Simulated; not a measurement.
# Fluorite CaF₂, Γ–Γ gap

Reference value: 12.1 eV (measured, temperature not stated, no zero-point or thermal correction; as tabulated in Cadelano and Cappellini (2011), arXiv:1107.5962).

```json
[
 {"level (code)": "LDA", "value (eV)": "7.18", "difference (eV)": "-4.92"},
 {"level (code)": "PBE", "value (eV)": "7.55", "difference (eV)": "-4.55"},
 {"level (code)": "r²SCAN", "value (eV)": "8.21", "difference (eV)": "-3.89"},
 {"level (code)": "HSE06", "value (eV)": "9.63", "difference (eV)": "-2.47"},
 {"level (code)": "Hartree–Fock", "value (eV)": "19.26", "difference (eV)": "+7.16"}
]
```

Of these levels HSE06 (-2.47 eV) comes nearest. Farthest off: Hartree–Fock (+7.16 eV).

Density-functional values are differences of (generalised) Kohn–Sham levels of a static lattice; semilocal ones lie below quasiparticle gaps as a rule. Measured values hold zero-point and thermal shifts unless a correction is named.  Values are at the measured cell. Cutoffs and k meshes differ between the levels. The program's density-functional and Hartree–Fock values are scalar-relativistic unless marked +SOC, with PAW data made under PBE.

Differences are worked out from the printed values.

The program is a quantum-chemistry and plane-wave code.
